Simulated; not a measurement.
# NH (triplet): correlated methods under varied settings at distance N1–H2 = 2.797 Å

What do other methods and options give for NH (triplet) at this geometry, and how long do they take?

The runs use an electronic-structure code, Gaussian basis; the settings change from run to run.

16 further runs of the same task are left out: 1 for a known fault of the program, 12 that didn't finish, 3 set aside as unsound or not needed.

### 1 What is computed

The geometry derives from a PBE0/def2-TZVP stationary point (not a proven minimum). One bond is set to the value named and the two fragments are kept rigid.

2 atoms, charge 0, spin multiplicity 3.

Atoms are counted from 1 here; the program's logs count them from 0.

No contacts short enough for the rule that draws bonds.

Coordinates:

```xyz
2

N     0.0000    0.0000    0.0000
H     0.0000    0.0000    2.7970
```

### 2 CCSD on ROHF/pcseg-2

Input file in.yaml:

```yaml
crystal:
  periodic: [false, false, false]
  atoms:
    - {symbol: N, position_ang: [0.000000, 0.000000, 0.000000]}
    - {symbol: H, position_ang: [0.000000, 0.000000, 2.797000]}
basis:
  gaussian: {orbitals: pcseg-2}
magnetization: {spin_polarized: false, initial_magnetization: 2}
correlation: {method: ccsd, electrons: all, diis_vectors: 2}
```

Run with:

```bash
$ dft run in.yaml --threads 1 --pin off --events-out ev --progress --plain --max-ram 2393MiB
```

The log of the run, shortened:

```text
Functional definition: HF
  name "HF"
  cite "Fock, Z. Phys. 61, 126 (1930) doi:10.1007/BF01340294"
  parent pbe
[...]
247 factors; integrals over basis functions are off by at most 1.5e-3 eV
[...]
mean field -1490.05898313 eV, -54.7586576318 hartree, gradient 4.8e-6 eV, S^2 2.000000; 16 other end points of the search recorded, 0 dependent functions left out
[...]
determinant -1490.05898313 eV, -54.7586576318 hartree, with singles and doubles -1494.10501447 eV, -54.9073465412 hartree
determinant -1490.01364065 eV, -54.7569913263 hartree, with singles and doubles -1494.07205568 eV, -54.9061353277 hartree
determinant -1489.99865529 eV, -54.7564406247 hartree, with singles and doubles -1493.99597559 eV, -54.9033394363 hartree
determinant -1488.58175066 eV, -54.7043703398 hartree, with singles and doubles -1495.56857916 eV, -54.9611315513 hartree
determinant -1490.05898313 eV, -54.7586576318 hartree, with singles and doubles -1494.04295781 eV, -54.9050660009 hartree
determinant -1490.01364065 eV, -54.7569913263 hartree, with singles and doubles -1494.00206081 eV, -54.9035630639 hartree
determinant -1489.99865529 eV, -54.7564406247 hartree, with singles and doubles -1493.99182664 eV, -54.9031869651 hartree
determinant -1488.58175066 eV, -54.7043703398 hartree, with singles and doubles -1495.53046470 eV, -54.9597308706 hartree
determinant -1488.58175066 eV, -54.7043703398 hartree, with singles and doubles -1496.91120746 eV, -55.0104722314 hartree
determinant -1487.72397688 eV, -54.6728477349 hartree, with singles and doubles -1495.49746868 eV, -54.9585182893 hartree
determinant -1487.72397688 eV, -54.6728477349 hartree, with singles and doubles -1496.91407818 eV, -55.0105777282 hartree
unrestricted determinant -1493.86421780 eV, -54.8984974267 hartree, S^2 2.9966
reference -1488.58175066 eV, -54.7043703398 hartree; 5, 3 occupied and 39, 41 virtual orbitals, 247 factors
second order -5.40747643 eV of doubles, -0.16314534 eV of singles
cycle   1  -8.32945599 eV  change    8.2e-7 eV  update   1.1e-6
cycle   2  -8.32945519 eV  change    7.9e-7 eV  update   8.2e-7
WARN: these amplitudes may be one of several solutions (largest doubles amplitude 0.08, level shift 8.00 eV)
Total energy: -1496.91120585 eV, -55.0104721722 hartree
```

Wall time 7 s (1 thread of Arm Neoverse N1, shared host).

From the report: correlation -8.3295 eV; T1 0.304; largest double amplitude 0.08. The report flags that the cluster equations may have other roots.

### 3 CASSCF(4,10)/6-31++G**

Input file in.yaml:

```yaml
crystal:
  periodic: [false, false, false]
  atoms:
    - {symbol: N, position_ang: [0.000000, 0.000000, 0.000000]}
    - {symbol: H, position_ang: [0.000000, 0.000000, 2.797000]}
basis:
  gaussian: {orbitals: "6-31++G**"}
magnetization: {spin_polarized: false, initial_magnetization: 2}
correlation: {active_space: {window: {electrons: 4, orbitals: 10}}}
output: {forces: true}
```

The command is unchanged.

The log of the run, shortened:

```text
Functional definition: HF
  name "HF"
  cite "Fock, Z. Phys. 61, 126 (1930) doi:10.1007/BF01340294"
  parent pbe
[...]
228 factors; integrals over basis functions are off by at most 9.3e-4 eV
[...]
mean field -1489.67022000 eV, -54.7443708501 hartree, gradient 3.9e-7 eV, S^2 2.000000; 15 other end points of the search recorded, 0 dependent functions left out
reference -1489.67022000 eV, -54.7443708501 hartree; 5, 3 occupied and 20, 22 virtual orbitals, 228 factors
state -1493.88246773 eV, -54.8991680993 hartree
[...]
Total energy: -1493.88246773 eV, -54.8991680993 hartree
Atom 0 at     0.000000     0.000000     0.000000 Å, force     0.000000    -0.000000     0.073694 eV/Å
Atom 1 at     0.000000     0.000000     2.797000 Å, force    -0.000000     0.000000    -0.073694 eV/Å
Dipole moment:    -0.000000     0.000000     0.002664 e Å
```

Wall time 29 s (1 thread of Arm Neoverse N1, shared host).

From the report: 2,025 determinants; active occupations 1.15, 1.00, 1.00, 0.84, 0.00, 0.00, 0.00, 0.00, 0.00, 0.00.

### 4 CISD/6-31G

Input file in.yaml:

```yaml
crystal:
  periodic: [false, false, false]
  atoms:
    - {symbol: N, position_ang: [0.000000, 0.000000, 0.000000]}
    - {symbol: H, position_ang: [0.000000, 0.000000, 2.797000]}
basis:
  gaussian: {orbitals: 6-31G}
magnetization: {spin_polarized: false, initial_magnetization: 2}
correlation: {active_space: {ras: {orbitals: [2, 2, 6], electrons: 6, max_holes: 2, max_particles: 2}, fixed_orbitals: true}}
```

The command is unchanged.

The log of the run, shortened:

```text
Functional definition: HF
  name "HF"
  cite "Fock, Z. Phys. 61, 126 (1930) doi:10.1007/BF01340294"
  parent pbe
[...]
167 factors; integrals over basis functions are off by at most 8.0e-5 eV
[...]
mean field -1489.56373505 eV, -54.7404576007 hartree, gradient 3.5e-8 eV, S^2 2.000000; 16 other end points of the search recorded, 0 dependent functions left out
reference -1489.56373505 eV, -54.7404576007 hartree; 5, 3 occupied and 6, 8 virtual orbitals, 167 factors
state -1493.86469659 eV, -54.8985150217 hartree
Total energy: -1493.86469659 eV, -54.8985150217 hartree
```

Wall time 0.3 s (1 thread of Arm Neoverse N1, shared host).

From the report: 436 determinants.

### 5 CASSCF(4,9)/cc-pVDZ

Input file in.yaml:

```yaml
crystal:
  periodic: [false, false, false]
  atoms:
    - {symbol: N, position_ang: [0.000000, 0.000000, 0.000000]}
    - {symbol: H, position_ang: [0.000000, 0.000000, 2.797000]}
basis:
  gaussian: {orbitals: cc-pVDZ, fitting: {mean_field: def2-universal-jkfit}}
magnetization: {spin_polarized: false, initial_magnetization: 2}
correlation: {active_space: {window: {electrons: 4, orbitals: 9}, states: [{multiplicity: 3, weights: [1, 0.5, 0.5, 0.5]}], root: 2}}
```

The command is unchanged.

The log of the run, shortened:

```text
Functional definition: HF
  name "HF"
  cite "Fock, Z. Phys. 61, 126 (1930) doi:10.1007/BF01340294"
  parent pbe
[...]
95 factors; integrals over basis functions are off by at most 6.9e-1 eV
[...]
mean field -1489.75748425 eV, -54.7475777522 hartree, gradient 1.5e-6 eV, S^2 2.000000; 16 other end points of the search recorded, 0 dependent functions left out
reference -1489.75748425 eV, -54.7475777522 hartree; 5, 3 occupied and 14, 16 virtual orbitals, 95 factors
state -1493.97466632 eV, -54.9025563348 hartree
state -1491.22451474 eV, -54.8014901283 hartree
state -1491.22451473 eV, -54.8014901279 hartree
state -1491.20758588 eV, -54.8008680042 hartree
Total energy: -1491.22451473 eV, -54.8014901279 hartree
```

Run time: 24 s. Hardware: 1 thread of Arm Neoverse N1, shared host.

From the report: 1,296 determinants; active occupations (of the averaged states) 1.08, 1.03, 1.03, 0.85, 0.00, 0.00, 0.00, 0.00, 0.00.

### 6 CCSDT(Q) on ROHF/cc-pVTZ-DK

Input file in.yaml:

```yaml
crystal:
  periodic: [false, false, false]
  atoms:
    - {symbol: N, position_ang: [0.000000, 0.000000, 0.000000]}
    - {symbol: H, position_ang: [0.000000, 0.000000, 2.797000]}
basis:
  gaussian: {orbitals: cc-pVTZ-DK}
magnetization: {spin_polarized: false, initial_magnetization: 2}
correlation: {method: ccsdt_q, electrons: outside_noble_gas}
scf: {lower_state_search: light}
```

Launched as before.

The log of the run, shortened:

```text
Functional definition: HF
  name "HF"
  cite "Fock, Z. Phys. 61, 126 (1930) doi:10.1007/BF01340294"
  parent pbe
[...]
426 factors; integrals over basis functions are off by at most 1.0e-7 eV
[...]
mean field -1490.87955536 eV, -54.7888131049 hartree, gradient 4.6e-6 eV, S^2 2.000000; 16 other end points of the search recorded, 0 dependent functions left out
[...]
determinant -1490.87955536 eV, -54.7888131049 hartree, with singles and doubles -1494.89725854 eV, -54.9364609736 hartree
determinant -1490.84174066 eV, -54.7874234403 hartree, with singles and doubles -1494.80340877 eV, -54.9330120582 hartree
determinant -1490.82093033 eV, -54.7866586750 hartree, with singles and doubles -1494.76625965 eV, -54.9316468532 hartree
determinant -1489.38090248 eV, -54.7337386276 hartree, with singles and doubles -1496.40031227 eV, -54.9916971793 hartree
[...]
determinant -1488.56327764 eV, -54.7036914687 hartree, with singles and doubles -1496.27500843 eV, -54.9870923482 hartree
determinant -1488.56327764 eV, -54.7036914687 hartree, with singles and doubles -1497.72289177 eV, -55.0403010795 hartree
unrestricted determinant -1494.71052042 eV, -54.9295984742 hartree, S^2 2.9950
1 core orbitals not correlated: weight in the atoms' cores, before any rotation towards them, 1.000 or more for the frozen orbitals, at most 0.000 for the correlated occupied ones
reference -1489.38090248 eV, -54.7337386276 hartree; 4, 2 occupied and 39, 41 virtual orbitals, 426 factors
second order -5.45078274 eV of doubles, -0.16250335 eV of singles
cycle   1  -8.33939399 eV  change    5.1e-6 eV  update   2.2e-2
[...]
cycle  37  -8.45569033 eV  change   -1.7e-7 eV  update   2.7e-8
perturbative correction -0.03355407 eV, -0.0012330892 hartree
WARN: these amplitudes may be one of several solutions (largest doubles amplitude 0.51, level shift 8.41 eV)
Total energy: -1497.87014688 eV, -55.0457126051 hartree
Relativity: scalar
```

Run time: 61 s. Hardware: 1 thread of Arm Neoverse N1, shared host; peak memory 0.28 GiB.

From the report: correlation -8.4892 eV; T1 0.222; largest double amplitude 0.51. The report flags that the cluster equations may have other roots.

### 7 All runs side by side

 † marks a result that the program doubts.

| level | correlated | functions | energy (eV) | time |
| --- | --- | --- | --- | --- |
| CCSD on ROHF/pcseg-2 † | all | 44 | -1496.9112 | 7 s |
| CASSCF(4,10)/6-31++G** |  | 25 | -1493.8825 | 29 s |
| CISD/6-31G | outside noble gas | 11 | -1493.8647 | 0.3 s |
| CASSCF(4,9)/cc-pVDZ (excited root 2 of an average) |  | 19 | -1491.2245 | 24 s |
| CCSDT(Q) on ROHF/cc-pVTZ-DK † | outside noble gas | 44 | -1497.8701 | 61 s |

### 8 Summary of results

| quantity | value |
| --- | --- |
| runs | 5 |
| quickest | CISD/6-31G, 0.3 s |
| slowest | CCSDT(Q) on ROHF/cc-pVTZ-DK †, 61 s |

Total energies in different bases, with other cores or another treatment of relativity can't be set against each other. CCSDT(Q) on ROHF/cc-pVTZ-DK † took 203 times as long as CISD/6-31G; the jobs differ in more than the method.
